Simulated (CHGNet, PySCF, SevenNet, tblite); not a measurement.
Zinc-blende AlAs, cohesive energy

Reference value: 3.82 eV/atom (measured, static lattice: zero-point vibration energy added, sources range from 3.82 to 4.00; as tabulated in Mejia-Rodriguez and Trickey (2018), arXiv:1807.09216).

| level (code) | value (eV/atom) | cell (Å³/atom) | error (eV/atom) |
|---|---|---|---|
| GFN1-xTB (tblite) | 6.27 | 21.72 | +2.45 |
| CHGNet 0.3.0 (CHGNet) | 3.76 | 23.57 | -0.06 |
| SevenNet-0 (SevenNet) | 3.58 | 23.50 | -0.24 |
| SevenNet-l3i5 (SevenNet) | 3.63 | 23.57 | -0.19 |
| PBE (PySCF) | 3.60 ± 0.05 | 23.60 | -0.22 |
| Hartree–Fock (PySCF) | 2.34 ± 0.09 | 23.37 | -1.48 |
| MP2 (PySCF) | 4.19 ± 0.1 | 22.19 | +0.37 |

Leaving aside GFN1-xTB, CHGNet 0.3.0, SevenNet-0, SevenNet-l3i5, which can be fitted to such values or carry a doubt: Nearest, and too close to rank with a margin of 0.18 eV/atom (twice that across the reference) picked here for doubts on the reference and the settings: PBE (-0.22 eV/atom), MP2 (+0.37 eV/atom). Farthest off: Hartree–Fock (-1.48 eV/atom). Of these only PBE lands within 0.3 eV/atom.

A ± on a computed value is a rough bar: the spread of its extrapolation, a floor set from checks against published values, or a statistical error. GFN1-xTB: the free atoms are run in the same model without spin. GFN1-xTB: the method was fitted mainly to molecules. GFN1-xTB: the run uses a supercell at the zone centre in place of a k mesh. CHGNet 0.3.0, SevenNet-0, SevenNet-l3i5: free atoms can lie outside what these potentials were trained on. CHGNet 0.3.0: the energies of CHGNet 0.3.0 hold corrections fitted to measured formation enthalpies. Each level is taken at its own relaxed cell.

Machine-learned potentials (CHGNet 0.3.0, SevenNet-0, SevenNet-l3i5) are trained on DFT data, which may include these solids.

Differences are worked out from the printed values.
